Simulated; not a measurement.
Results of PBE (PAW) for zinc-blende CuBr.

Run with plane-wave cutoff 520 eV, 10×10×10 k mesh, Fermi–Dirac smearing 0.01 eV, no spin polarisation, scalar-relativistic PAW data made under PBE.

Results at a series of volumes:

```tsv
V (Å³/atom)	E − E_lowest (meV/atom)	P (GPa)
22.024	12.79	3.11
22.493	5.43	1.94
22.962	1.29	0.91
23.430	0.00	-0.01
23.899	1.22	-0.81
24.368	4.67	-1.53
24.836	10.07	-2.16
```

Problem. Estimate the bulk modulus from the pressures at 22.962 and 23.899 Å³/atom, and compare it with a fit to all energies.

Solution. B = −V dP/dV. Between V = 22.962 and 23.899 Å³/atom, dP/dV = (-0.81 − (0.91))/(23.899 − 22.962) = -1.84 GPa per Å³/atom; at the midpoint 23.431 Å³/atom this gives B ≈ 43.0 GPa. The third-order Birch–Murnaghan fit gives V0 = 23.427 Å³/atom, B0 = 43.0 GPa, B′ = 5.2, which lies within 1 % of that estimate.

Measured, for comparison: bulk modulus 36.6 GPa (temperature not stated, not corrected to a static lattice; as tabulated in Gopakumar et al. (2017), arXiv:1612.07068); equilibrium volume per atom 22.86 Å³/atom (low temperature, extrapolated to low temperature; as tabulated in arXiv:1206.3780). Computed less measured: bulk modulus +17 %, equilibrium volume per atom +2.5 %.

The program is a code for electronic structure.
